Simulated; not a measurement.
In r²SCAN (plane waves, PAW), Sn in the diamond structure (Fd-3m) relaxes to a = 6.566 Å. Sn has 4 nearest neighbours from 2.84 Å (tetrahedral).

Electronic character: no gap, with almost no states at the Fermi level (zero-gap or semimetallic).

Measured, for comparison: gap (eV) 0.00 [temperature not stated; as given in arXiv:1807.05623] against 0.00 (no spin–orbit coupling); a (Å) 6.477 [static lattice; 0 K; as given in Daniel Mejia-Rodriguez, S. B. Trickey, Physical review. B. (2018), arXiv:1807.09216] against 6.566. The calculation is for a static lattice.

This is a known low-temperature phase of the composition, computed here at zero pressure and temperature. The r²SCAN relaxation kept the symmetry of its start; its stability against distortions is not shown here. Spin–orbit coupling is left out wherever it is not named.

Potentials: the later of the program's two PAW sets.
